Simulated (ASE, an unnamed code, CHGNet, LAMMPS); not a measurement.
Ladder of methods for the lattice parameter c of corundum (α-Al2O3)

Reference value: 12.991 Å (measured, temperature not stated, not corrected to a static lattice; as tabulated in Lallet et al. (2009), arXiv:0801.3594).

| level (code) | value (Å) | difference (%) |
|---|---|---|
| ionic model bush1994 (shell model, LAMMPS) | 13.011 | +0.15 |
| ionic model pedone2006 (rigid ions, LAMMPS) | 13.012 | +0.16 |
| EMT (set for H, C, N, O) (ASE) | 14.592 | +12.3 |
| CHGNet 0.3.0 (CHGNet) | 13.117 | +0.97 |
| LDA (unnamed code) | 12.891 | -0.77 |
| PBE (unnamed code) | 13.123 | +1.02 |
| PBEsol (unnamed code) | 13.014 | +0.18 |
| PBE-D3(BJ) (unnamed code) | 13.037 | +0.35 |
| PBE-D4 (unnamed code) | 13.032 | +0.32 |
| rVV10 (unnamed code) | 13.138 | +1.13 |
| r²SCAN (unnamed code) | 12.995 | +0.03 |
| HSE06 (unnamed code) | 12.979 | -0.09 |

Leaving aside ionic model bush1994, ionic model pedone2006, EMT (set for H, C, N, O), which can be fitted to such values or carry a doubt: The reference's temperature isn't stated, so close values are not ranked against it.

The measured value isn't corrected to a static lattice, so vibrations enter the comparison. A static lattice is as a rule a little smaller than the measured one.  EMT (set for H, C, N, O): the cell moved over 20 % in volume from its start. EMT (set for H, C, N, O): the source marks these parameters as not for serious use. Cutoffs and k meshes differ between the levels. The unnamed code's density-functional and Hartree–Fock values are scalar-relativistic unless marked +SOC, with PAW data made under PBE.

Empirical potentials (EMT (set for H, C, N, O), ionic model bush1994, ionic model pedone2006) are fitted to chosen data, which need not cover the solid at hand: agreement can be built in, and what lay outside the fit can be far off. Machine-learned potentials (CHGNet 0.3.0) are trained on DFT data, which may include these solids.

Differences are worked out from the printed values.

The unnamed code is a first-principles code.
